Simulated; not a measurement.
# SiH₄O₂: single points with varied inputs

How do the results and run time of SiH₄O₂ respond when the settings are drawn wide?

The runs use an electronic-structure code, Gaussian basis; the settings change from run to run.

1 further run of the same task is left out (it didn't finish).

## 1. The geometry

The structure was relaxed beforehand with PBE0-D4 in a triple-zeta def2 set.

SMILES `O[SiH2]O`, 7 atoms, charge 0, spin multiplicity 1.

Atoms are counted from 1 here; the program's logs count them from 0.

Bond lengths: O1–Si2 1.642 Å, O1–H4 0.958 Å, Si2–O3 1.642 Å, Si2–H5 1.481 Å, Si2–H6 1.481 Å, O3–H7 0.958 Å. Angles: Si2–O1–H4 117.7°, O1–Si2–O3 113.5°, O1–Si2–H5 111.5°, O1–Si2–H6 103.9°, O3–Si2–H5 103.8°, O3–Si2–H6 111.5°, H5–Si2–H6 112.9°, Si2–O3–H7 117.7°.

## 2. SVWN5/6-31G*

This run has unrestricted orbitals, relativity set to scalar.

Input file in.yaml:

```yaml
crystal:
  periodic: [false, false, false]
  atoms:
    - {symbol: O, position_ang: [-1.411040, -0.128767, 0.264678]}
    - {symbol: Si, position_ang: [0.120176, 0.407969, 0.014363]}
    - {symbol: O, position_ang: [1.187966, -0.792714, -0.322380]}
    - {symbol: H, position_ang: [-1.873391, -0.520616, -0.477713]}
    - {symbol: H, position_ang: [0.197262, 1.293271, -1.170526]}
    - {symbol: H, position_ang: [0.464347, 1.101869, 1.276811]}
    - {symbol: H, position_ang: [1.375979, -1.429113, 0.369068]}
basis:
  gaussian: {orbitals: "6-31G*"}
magnetization: {spin_polarized: true, initial_magnetization: 0}
hamiltonian: {xc: {name: SVWN5}, pseudopotentials: {relativity: scalar}}
```

Command:

```bash
$ dft run in.yaml --threads 4 --pin off --events-out ev --progress --plain --max-ram 10444MiB
```

What it wrote:

```text
Functional definition: SVWN5
  name "SVWN5"
  cite "Dirac, Proc. Camb. Phil. Soc. 26, 376 (1930) doi:10.1017/S0305004100016108"
  cite "Slater, Phys. Rev. 81, 385 (1951) doi:10.1103/PhysRev.81.385"
  cite "Vosko, Wilk & Nusair, Can. J. Phys. 58, 1200 (1980) doi:10.1139/p80-159"
  exchange = slater_x
  correlation = vwn5_c
660 factors; their error is unknown
mean field evaluation 1: about -11985.0780 eV, gradient 5.2e1 eV
mean field evaluation 2: about -11951.6590 eV, gradient 1.1e2 eV
mean field evaluation 4: about -11994.0236 eV, gradient 2.3e0 eV
mean field evaluation 8: about -11994.0053 eV, gradient 2.0e-2 eV
mean field -11994.00526446 eV, -440.7715636403 hartree, gradient 1.6e-5 eV, S^2 0.000000; 0 other end points of the search recorded, 0 dependent functions left out
reference -11994.00529453 eV, -440.7715647452 hartree; 17, 17 occupied and 40, 40 virtual orbitals, 660 factors
Total energy: -11994.00529453 eV, -440.7715647452 hartree
Relativity: scalar
```

It took 0.35 s on 4 threads of Arm Neoverse V1, shared host.

⟨S²⟩ 0.000.

## 3. wB97/x2c-TZVPPall

This run has multiplicity 3, coordinates scaled by 0.92.

Input file in.yaml:

```yaml
crystal:
  periodic: [false, false, false]
  atoms:
    - {symbol: O, position_ang: [-1.298157, -0.118466, 0.243504]}
    - {symbol: Si, position_ang: [0.110562, 0.375331, 0.013214]}
    - {symbol: O, position_ang: [1.092929, -0.729297, -0.296590]}
    - {symbol: H, position_ang: [-1.723519, -0.478966, -0.439496]}
    - {symbol: H, position_ang: [0.181481, 1.189809, -1.076884]}
    - {symbol: H, position_ang: [0.427199, 1.013720, 1.174666]}
    - {symbol: H, position_ang: [1.265901, -1.314784, 0.339543]}
basis:
  gaussian: {orbitals: x2c-TZVPPall}
magnetization: {spin_polarized: true, initial_magnetization: 2}
hamiltonian: {xc: {name: wB97}}
output: {forces: true}
```

Same command.

What it wrote, shortened:

```text
Functional definition: wB97
  name "wB97"
  cite "Chai & Head-Gordon, J. Chem. Phys. 128, 084106 (2008) doi:10.1063/1.2834918"
  cite "Becke, J. Chem. Phys. 107, 8554 (1997) doi:10.1063/1.475007"
[...]
  # The coefficients of nought are those of the uniform gas.
[...]
      + integral(e_c_pw_opposite_spin*poly(b97_u_opposite, 1, cos1, cos2, cos3, cos4))
840 factors; their error is unknown
274 factors; integrals over basis functions are off by at most 1.7e-5 eV
[...]
mean field -12049.89746725 eV, -442.8255642076 hartree, gradient 1.0e-5 eV, S^2 2.005823; 6 other end points of the search recorded, 0 dependent functions left out
[...]
reference -12049.89746705 eV, -442.8255642004 hartree; 18, 16 occupied and 142, 144 virtual orbitals, 840 factors
Total energy: -12049.89746705 eV, -442.8255642004 hartree
Relativity: scalar
Atom 0 at    -1.298157    -0.118466     0.243504 Å, force    -2.708188     1.740123     4.780549 eV/Å
Atom 1 at     0.110562     0.375331     0.013214 Å, force     0.196777     0.737730     0.049669 eV/Å
Atom 2 at     1.092929    -0.729297    -0.296590 Å, force     3.333516     0.597848    -4.672259 eV/Å
Atom 3 at    -1.723519    -0.478966    -0.439496 Å, force    -3.147483    -2.785893    -4.259743 eV/Å
Atom 4 at     0.181481     1.189809    -1.076884 Å, force    -0.203142     2.404723    -3.366101 eV/Å
Atom 5 at     0.427199     1.013720     1.174666 Å, force     1.288241     1.667279     3.561104 eV/Å
Atom 6 at     1.265901    -1.314784     0.339543 Å, force     1.240280    -4.361810     3.906783 eV/Å
Dipole moment:     0.008550     0.033702     0.000551 e Å
```

It took 14 s on 4 threads of Arm Neoverse V1, shared host; peak memory 0.45 GiB.

Largest force 5.986 eV/Å, dipole 0.17 D, ⟨S²⟩ 2.006.

## 4. CAM-B3LYP/def2-SVP

Options: multiplicity 3, atoms shaken by 0.08 Å, D4 dispersion, high accuracy.

Input file in.yaml:

```yaml
crystal:
  periodic: [false, false, false]
  atoms:
    - {symbol: O, position_ang: [-1.428960, -0.170004, 0.367825]}
    - {symbol: Si, position_ang: [0.051706, 0.378969, -0.078446]}
    - {symbol: O, position_ang: [1.325239, -0.697376, -0.245622]}
    - {symbol: H, position_ang: [-1.949706, -0.451351, -0.571448]}
    - {symbol: H, position_ang: [0.163019, 1.259699, -1.284099]}
    - {symbol: H, position_ang: [0.460103, 1.145678, 1.357042]}
    - {symbol: H, position_ang: [1.396942, -1.430843, 0.315561]}
basis:
  gaussian: {orbitals: def2-SVP}
magnetization: {spin_polarized: true, initial_magnetization: 2}
hamiltonian: {xc: {name: CAM-B3LYP}, dispersion: d4}
accuracy: high
```

The command is unchanged.

What it wrote, shortened:

```text
Functional definition: CAM-B3LYP
  name "CAM-B3LYP"
  cite "Yanai, Tew & Handy, Chem. Phys. Lett. 393, 51 (2004) doi:10.1016/j.cplett.2004.06.011"
  cite "Iikura, Tsuneda, Yanai & Hirao, J. Chem. Phys. 115, 3540 (2001) doi:10.1063/1.1383587"
  cite "Becke, Phys. Rev. A 38, 3098 (1988) doi:10.1103/PhysRevA.38.3098"
  cite "Lee, Yang & Parr, Phys. Rev. B 37, 785 (1988) doi:10.1103/PhysRevB.37.785"
  cite "Vosko, Wilk & Nusair, Can. J. Phys. 58, 1200 (1980) doi:10.1139/p80-159"
[...]
  # Exact exchange under (alpha + beta erf(omega r))/r, Becke's under what is left of 1/r.
[...]
1391 factors; integrals over basis functions are off by at most 3.5e-9 eV
322 factors; integrals over basis functions are off by at most 1.6e-9 eV
[...]
mean field -12024.09948806 eV, -441.8775059590 hartree, gradient 2.5e-8 eV, S^2 2.010422; 4 other end points of the search recorded, 0 dependent functions left out
reference -12024.09950623 eV, -441.8775066267 hartree; 18, 16 occupied and 48, 50 virtual orbitals, 1391 factors
Total energy: -12024.17996784 eV, -441.8804635363 hartree
```

Run time: 4.6 s. Hardware: 4 threads of Arm Neoverse V1, shared host; peak memory 0.28 GiB.

⟨S²⟩ 2.010.

## 5. PBE0/x2c-TZVPPall

Set apart from the defaults: finite nuclei, high accuracy.

Input file in.yaml:

```yaml
crystal:
  periodic: [false, false, false]
  atoms:
    - {symbol: O, position_ang: [-1.411040, -0.128767, 0.264678]}
    - {symbol: Si, position_ang: [0.120176, 0.407969, 0.014363]}
    - {symbol: O, position_ang: [1.187966, -0.792714, -0.322380]}
    - {symbol: H, position_ang: [-1.873391, -0.520616, -0.477713]}
    - {symbol: H, position_ang: [0.197262, 1.293271, -1.170526]}
    - {symbol: H, position_ang: [0.464347, 1.101869, 1.276811]}
    - {symbol: H, position_ang: [1.375979, -1.429113, 0.369068]}
basis:
  gaussian: {orbitals: x2c-TZVPPall, nuclear_model: gaussian}
hamiltonian: {xc: {name: PBE0}}
accuracy: high
```

The command is unchanged.

What it wrote:

```text
Functional definition: PBE0
  name "PBE0"
  cite "Adamo & Barone, J. Chem. Phys. 110, 6158 (1999) doi:10.1063/1.478522"
  cite "Perdew, Burke & Ernzerhof, Phys. Rev. Lett. 77, 3865 (1996) doi:10.1103/PhysRevLett.77.3865"
  parent pbe
  parameter a = 0.25
  parameter kappa = 0.804
  parameter beta = 0.06672455060314922
  exchange = (1 - a)*pbe_x(kappa = kappa, mu = beta*pi^2/3) + a*exact_x
  correlation = pbe_c(beta = beta)
2755 factors; integrals over basis functions are off by at most 3.8e-9 eV
mean field evaluation 1: about -12045.6528 eV, gradient 7.0e1 eV
mean field evaluation 2: about -12033.9650 eV, gradient 1.1e2 eV
mean field evaluation 4: about -12053.0850 eV, gradient 1.3e0 eV
mean field evaluation 8: about -12053.1972 eV, gradient 4.2e-2 eV
mean field evaluation 16: about -12053.1972 eV, gradient 1.6e-5 eV
mean field -12053.19716976 eV, -442.9468260382 hartree, gradient 1.4e-8 eV, S^2 0.000000; 0 other end points of the search recorded, 0 dependent functions left out
reference -12053.19717234 eV, -442.9468261332 hartree; 17, 17 occupied and 143, 143 virtual orbitals, 2755 factors
Total energy: -12053.19717234 eV, -442.9468261332 hartree
Relativity: scalar
```

Run time: 4.6 s. Hardware: 4 threads of Arm Neoverse V1, shared host; peak memory 0.64 GiB.

## 6. rPW86-PBE/cc-pVTZ

This run has charge -1, multiplicity 2, restricted open-shell orbitals, atoms shaken by 0.15 Å, a point charge of 2.00 e beside it.

Input file in.yaml:

```yaml
crystal:
  periodic: [false, false, false]
  atoms:
    - {symbol: O, position_ang: [-1.408901, -0.129618, 0.294876]}
    - {symbol: Si, position_ang: [0.124708, 0.621236, 0.028392]}
    - {symbol: O, position_ang: [1.287045, -1.057809, -0.197561]}
    - {symbol: H, position_ang: [-1.840526, -0.296555, -0.364876]}
    - {symbol: H, position_ang: [-0.089343, 1.243017, -1.050190]}
    - {symbol: H, position_ang: [0.593502, 1.222611, 1.139047]}
    - {symbol: H, position_ang: [1.643922, -1.555083, 0.547043]}
basis:
  gaussian: {orbitals: cc-pVTZ, point_charges: [{charge: 2.00, position_ang: [5.871, -0.059, -0.712]}]}
total_charge: -1
magnetization: {spin_polarized: false, initial_magnetization: 1}
hamiltonian: {xc: {name: rPW86-PBE}}
```

Launched as before.

What it wrote:

```text
Functional definition: rPW86-PBE
  name "rPW86-PBE"
  cite "Murray, Lee & Langreth, J. Chem. Theory Comput. 5, 2754 (2009) doi:10.1021/ct900365q"
  cite "Perdew, Burke & Ernzerhof, Phys. Rev. Lett. 77, 3865 (1996) doi:10.1103/PhysRevLett.77.3865"
  parent pbe
  exchange = rpw86_x
  correlation = pbe_c
849 factors; their error is unknown
mean field evaluation 1: about -12054.3397 eV, gradient 4.5e1 eV
mean field evaluation 2: about -12037.1399 eV, gradient 1.0e2 eV
mean field evaluation 4: about -12057.8051 eV, gradient 9.1e0 eV
mean field evaluation 8: about -12057.9943 eV, gradient 9.4e-2 eV
mean field evaluation 16: about -12057.9611 eV, gradient 3.6e-5 eV
mean field evaluation 32: about -12052.3385 eV, gradient 4.6e1 eV
mean field -12057.96108483 eV, -443.1218966878 hartree, gradient 3.6e-5 eV, S^2 0.750000; 5 other end points of the search recorded, 0 dependent functions left out
reference -12057.96118945 eV, -443.1219005327 hartree; 18, 17 occupied and 132, 133 virtual orbitals, 849 factors
Total energy: -12057.96118945 eV, -443.1219005327 hartree
```

Run time: 4.5 s. Hardware: 4 threads of Arm Neoverse V1, shared host; peak memory 0.26 GiB.

## 7. r2SCAN/cc-pVDZ

Set apart from the defaults: charge +1, multiplicity 2, restricted open-shell orbitals, coordinates scaled by 1.12, D4 dispersion.

Input file in.yaml:

```yaml
crystal:
  periodic: [false, false, false]
  atoms:
    - {symbol: O, position_ang: [-1.580365, -0.144219, 0.296439]}
    - {symbol: Si, position_ang: [0.134598, 0.456925, 0.016087]}
    - {symbol: O, position_ang: [1.330522, -0.887840, -0.361066]}
    - {symbol: H, position_ang: [-2.098197, -0.583090, -0.535039]}
    - {symbol: H, position_ang: [0.220934, 1.448464, -1.310990]}
    - {symbol: H, position_ang: [0.520069, 1.234094, 1.430028]}
    - {symbol: H, position_ang: [1.541096, -1.600606, 0.413356]}
basis:
  gaussian: {orbitals: cc-pVDZ}
total_charge: 1
magnetization: {spin_polarized: false, initial_magnetization: 1}
hamiltonian: {xc: {name: r2SCAN}, dispersion: d4}
output: {forces: true}
```

Launched as before.

What it wrote, shortened:

```text
Functional definition: r2SCAN
  name "r2SCAN"
  cite "Furness, Kaplan, Ning, Perdew & Sun, J. Phys. Chem. Lett. 11, 8208 (2020) doi:10.1021/acs.jpclett.0c02405"
  cite "Furness, Kaplan, Ning, Perdew & Sun, J. Phys. Chem. Lett. 11, 9248 (2020) doi:10.1021/acs.jpclett.0c03077"
  parent r2scan
[...]
740 factors; their error is unknown
[...]
mean field -12024.18589762 eV, -441.8806814516 hartree, gradient 1.2e-5 eV, S^2 0.750000; 6 other end points of the search recorded, 0 dependent functions left out
[...]
reference -12024.18590765 eV, -441.8806818202 hartree; 17, 16 occupied and 49, 50 virtual orbitals, 740 factors
Total energy: -12024.20369064 eV, -441.8813353331 hartree
Atom 0 at    -1.580365    -0.144219     0.296439 Å, force     0.647874    -0.365913    -2.754637 eV/Å
Atom 1 at     0.134598     0.456925     0.016087 Å, force     0.002102     0.006610    -0.002485 eV/Å
Atom 2 at     1.330522    -0.887840    -0.361066 Å, force    -0.812082    -0.249036     2.726779 eV/Å
Atom 3 at    -2.098197    -0.583090    -0.535039 Å, force     1.744613     1.029379     2.366220 eV/Å
Atom 4 at     0.220934     1.448464    -1.310990 Å, force    -0.300028    -1.281181     1.561492 eV/Å
Atom 5 at     0.520069     1.234094     1.430028 Å, force    -0.339576    -1.112943    -1.679519 eV/Å
Atom 6 at     1.541096    -1.600606     0.413356 Å, force    -0.942903     1.973083    -2.217850 eV/Å
Dipole moment:    -0.019294    -0.071733    -0.003400 e Å
```

Wall time 6 s (4 threads of Arm Neoverse V1, shared host).

Largest force 3.115 eV/Å.

## 8. wB97M-V/aug-cc-pVDZ

This run has high accuracy.

Input file in.yaml:

```yaml
crystal:
  periodic: [false, false, false]
  atoms:
    - {symbol: O, position_ang: [-1.411040, -0.128767, 0.264678]}
    - {symbol: Si, position_ang: [0.120176, 0.407969, 0.014363]}
    - {symbol: O, position_ang: [1.187966, -0.792714, -0.322380]}
    - {symbol: H, position_ang: [-1.873391, -0.520616, -0.477713]}
    - {symbol: H, position_ang: [0.197262, 1.293271, -1.170526]}
    - {symbol: H, position_ang: [0.464347, 1.101869, 1.276811]}
    - {symbol: H, position_ang: [1.375979, -1.429113, 0.369068]}
basis:
  gaussian: {orbitals: aug-cc-pVDZ}
hamiltonian: {xc: {name: wB97M-V}}
accuracy: high
output: {forces: true}
```

Launched as before.

What it wrote, shortened:

```text
Functional definition: wB97M-V
  name "wB97M-V"
  cite "Mardirossian & Head-Gordon, J. Chem. Phys. 144, 214110 (2016) doi:10.1063/1.4952647"
  cite "Becke, J. Chem. Phys. 107, 8554 (1997) doi:10.1063/1.475007"
  cite "Vydrov & Van Voorhis, J. Chem. Phys. 133, 244103 (2010) doi:10.1063/1.3521275"
  # Of w^i u^j: cxij and so on, Table III.
[...]
  gx(w, u) = 1 - cx + cx01*u + cx10*w
  gss(w, u) = css00 + css04*u^4 + css10*w + css20*w^2 + css43*w^4*u^3
  gos(w, u) = cos00 + cos10*w + (cos20 + cos21*u)*w^2 + (cos60 + cos61*u)*w^6
[...]
      + integral(e_c_pw_mod_opposite_spin*gos(b97_w_opposite, b97_u_opposite)) + vv10(b, c)
2185 factors; integrals over basis functions are off by at most 3.8e-9 eV
468 factors; integrals over basis functions are off by at most 2.5e-9 eV
[...]
mean field -12037.65409730 eV, -442.3756286607 hartree, gradient 2.8e-8 eV, S^2 0.000000; 0 other end points of the search recorded, 0 dependent functions left out
[...]
reference -12037.65410885 eV, -442.3756290853 hartree; 17, 17 occupied and 92, 92 virtual orbitals, 2185 factors
Total energy: -12037.65410885 eV, -442.3756290853 hartree
Atom 0 at    -1.411040    -0.128767     0.264678 Å, force    -1.251616    -0.419202     0.333884 eV/Å
Atom 1 at     0.120176     0.407969     0.014363 Å, force     0.402566     1.517635     0.071272 eV/Å
Atom 2 at     1.187966    -0.792714    -0.322380 Å, force     0.886775    -0.954751    -0.398429 eV/Å
Atom 3 at    -1.873391    -0.520616    -0.477713 Å, force    -0.093393    -0.070280    -0.121969 eV/Å
Atom 4 at     0.197262     1.293271    -1.170526 Å, force    -0.000219     0.028937    -0.060217 eV/Å
Atom 5 at     0.464347     1.101869     1.276811 Å, force     0.011713     0.017198     0.062973 eV/Å
Atom 6 at     1.375979    -1.429113     0.369068 Å, force     0.044174    -0.119538     0.112485 eV/Å
Dipole moment:    -0.048239    -0.180949    -0.008640 e Å
```

It took 23 s on 4 threads of Arm Neoverse V1, shared host; peak memory 0.67 GiB.

Largest force 1.572 eV/Å, dipole 0.90 D.

## 9. r2SCAN0/6-31G*

Set apart from the defaults: charge +1, multiplicity 2, restricted open-shell orbitals.

in.yaml: that of step 8 with these lines changed.

```diff
@@ -11,5 +11,6 @@
 basis:
-  gaussian: {orbitals: aug-cc-pVDZ}
-hamiltonian: {xc: {name: wB97M-V}}
-accuracy: high
+  gaussian: {orbitals: "6-31G*"}
+total_charge: 1
+magnetization: {spin_polarized: false, initial_magnetization: 1}
+hamiltonian: {xc: {name: r2SCAN0}}
 output: {forces: true}
```

The command is unchanged.

What it wrote, shortened:

```text
Functional definition: r2SCAN0
  name "r2SCAN0"
  cite "Bursch, Neugebauer, Ehlert & Grimme, J. Chem. Phys. 156, 134105 (2022) doi:10.1063/5.0086040"
  cite "Furness, Kaplan, Ning, Perdew & Sun, J. Phys. Chem. Lett. 11, 8208 (2020) doi:10.1021/acs.jpclett.0c02405"
  cite "Furness, Kaplan, Ning, Perdew & Sun, J. Phys. Chem. Lett. 11, 9248 (2020) doi:10.1021/acs.jpclett.0c03077"
  parent r2scan
[...]
543 factors; integrals over basis functions are off by at most 9.4e-4 eV
[...]
mean field -12023.27268418 eV, -441.8471214768 hartree, gradient 1.8e-5 eV, S^2 0.750000; 6 other end points of the search recorded, 0 dependent functions left out
[...]
reference -12023.27269143 eV, -441.8471217432 hartree; 17, 16 occupied and 40, 41 virtual orbitals, 543 factors
Total energy: -12023.27269143 eV, -441.8471217432 hartree
Atom 0 at    -1.411040    -0.128767     0.264678 Å, force     0.471884     1.003863    -0.213256 eV/Å
Atom 1 at     0.120176     0.407969     0.014363 Å, force    -0.289436    -1.089927    -0.052170 eV/Å
Atom 2 at     1.187966    -0.792714    -0.322380 Å, force     0.084031     1.079982     0.317810 eV/Å
Atom 3 at    -1.873391    -0.520616    -0.477713 Å, force    -0.507330    -0.835729    -0.220587 eV/Å
Atom 4 at     0.197262     1.293271    -1.170526 Å, force    -0.297301     0.541833    -0.267540 eV/Å
Atom 5 at     0.464347     1.101869     1.276811 Å, force     0.518266     0.293978     0.306217 eV/Å
Atom 6 at     1.375979    -1.429113     0.369068 Å, force     0.019885    -0.994001     0.129524 eV/Å
Dipole moment:     0.010135     0.039337     0.001957 e Å
```

Wall time 4 s (4 threads of Arm Neoverse V1, shared host).

Largest force 1.130 eV/Å.

## 10. B3LYP/aug-cc-pVDZ

Set apart from the defaults: relativity set to none.

in.yaml: that of step 9 with these lines changed.

```diff
@@ -11,6 +11,4 @@
 basis:
-  gaussian: {orbitals: "6-31G*"}
-total_charge: 1
-magnetization: {spin_polarized: false, initial_magnetization: 1}
-hamiltonian: {xc: {name: r2SCAN0}}
+  gaussian: {orbitals: aug-cc-pVDZ}
+hamiltonian: {xc: {name: B3LYP}, pseudopotentials: {relativity: none}}
 output: {forces: true}
```

Same command.

What it wrote, shortened:

```text
Functional definition: B3LYP
  name "B3LYP"
  cite "Stephens, Devlin, Chabalowski & Frisch, J. Phys. Chem. 98, 11623 (1994) doi:10.1021/j100096a001"
  cite "Becke, Phys. Rev. A 38, 3098 (1988) doi:10.1103/PhysRevA.38.3098"
  cite "Lee, Yang & Parr, Phys. Rev. B 37, 785 (1988) doi:10.1103/PhysRevB.37.785"
  cite "Vosko, Wilk & Nusair, Can. J. Phys. 58, 1200 (1980) doi:10.1139/p80-159"
[...]
941 factors; their error is unknown
[...]
mean field -12040.13828638 eV, -442.4669209256 hartree, gradient 3.5e-5 eV, S^2 0.000000; 0 other end points of the search recorded, 0 dependent functions left out
[...]
reference -12040.13856755 eV, -442.4669312585 hartree; 17, 17 occupied and 92, 92 virtual orbitals, 941 factors
Total energy: -12040.13856755 eV, -442.4669312585 hartree
Atom 0 at    -1.411040    -0.128767     0.264678 Å, force    -1.284225    -0.409806     0.373671 eV/Å
Atom 1 at     0.120176     0.407969     0.014363 Å, force     0.400826     1.511089     0.070924 eV/Å
Atom 2 at     1.187966    -0.792714    -0.322380 Å, force     0.920697    -0.959165    -0.437963 eV/Å
Atom 3 at    -1.873391    -0.520616    -0.477713 Å, force    -0.153613    -0.105095    -0.160748 eV/Å
Atom 4 at     0.197262     1.293271    -1.170526 Å, force     0.008700     0.083037    -0.118099 eV/Å
Atom 5 at     0.464347     1.101869     1.276811 Å, force     0.029443     0.063040     0.125820 eV/Å
Atom 6 at     1.375979    -1.429113     0.369068 Å, force     0.078173    -0.183099     0.146394 eV/Å
Dipole moment:    -0.047036    -0.176432    -0.008424 e Å
```

It took 1.2 s on 4 threads of Arm Neoverse V1, shared host.

Largest force 1.565 eV/Å, dipole 0.88 D.

## 11. The runs in one table

```tsv
level	charge	multiplicity	geometry	functions	energy (eV)	time
SVWN5/6-31G*	0	1	relaxed	57	-11994.005	0.35 s
wB97/x2c-TZVPPall	0	3	scaled	160	-12049.897	14 s
CAM-B3LYP/def2-SVP	0	3	shaken	66	-12024.180	4.6 s
PBE0/x2c-TZVPPall	0	1	relaxed	160	-12053.197	4.6 s
rPW86-PBE/cc-pVTZ	-1	2	shaken, point charge	150	-12057.961	4.5 s
r2SCAN/cc-pVDZ	1	2	scaled	66	-12024.204	6 s
wB97M-V/aug-cc-pVDZ	0	1	relaxed	109	-12037.654	23 s
r2SCAN0/6-31G*	1	2	relaxed	57	-12023.273	4 s
B3LYP/aug-cc-pVDZ	0	1	relaxed	109	-12040.139	1.2 s
```

## 12. Summary of results

| quantity | value |
| --- | --- |
| runs | 9 |
| quickest | SVWN5/6-31G*, 0.35 s |
| slowest | wB97M-V/aug-cc-pVDZ, 23 s |
| spread of total energies, same state and geometry | 59.2 eV |
| dipole, same state and geometry | 0.88 to 0.90 D |

What this shows: wB97M-V/aug-cc-pVDZ took 64 times as long as SVWN5/6-31G*. The jobs differ in tasks and options as well as level. Total energies at one charge and spin differ by 59 eV between levels, so only differences within one level mean anything. Some of these runs are scalar-relativistic and others not, which shifts the totals of all-electron atoms past neon by eV; core potentials, where a basis has them, take the core out of the total altogether. At the PBE0-D4/def2-TZVP geometry and in the same state, runs without warnings or point charges leave forces up to 1.57 eV/Å (wB97M-V/aug-cc-pVDZ).
